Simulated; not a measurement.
Results of r²SCAN+rVV10 (plane waves, PAW) for chalcopyrite CuInS2.

Numerical settings: plane-wave cutoff 560 eV, 10×10×10 k mesh, Fermi–Dirac smearing 0.01 eV, no spin polarisation, scalar-relativistic PAW data made under PBE.

Shape and atoms are relaxed at each volume.

The direct gap at Γ against volume; x = 100 ln(V/20.940 Å³). One gap is withheld.

| V (Å³/atom) | x | gap (eV) |
|---|---|---|
| 20.103 | -4.08 | ? |
| 20.522 | -2.02 | 0.427 |
| 20.940 | 0.00 | 0.362 |
| 21.359 | 1.98 | 0.301 |
| 21.778 | 3.92 | 0.243 |

Q: Fit a straight line to the rows shown, give the volume deformation potential and predict the withheld gap.

A: Means of the 4 rows: x̄ = 0.970, ȳ = 0.3332 eV. Σ(x − x̄)(y − ȳ) = -0.6070 and Σ(x − x̄)² = 19.604, so the slope is -0.0310 eV per unit of x, and dE_g/d ln V = -3.1 eV. At x = -4.08: 0.3332 + (-0.0310) × (-4.08 − (0.970)) = 0.490 eV. The run gives 0.494 eV, 0.004 eV above the line.

Measured, for comparison: band gap 1.55 eV (temperature not stated, no zero-point or thermal correction, direct or pseudo-direct at Γ; as tabulated in Ghosh et al. (2024), arXiv:2401.16805).

Spin–orbit coupling is not included.

Note: the bulk modulus comes from volumes at which shape and atoms were relaxed.

The program is an electronic-structure code.
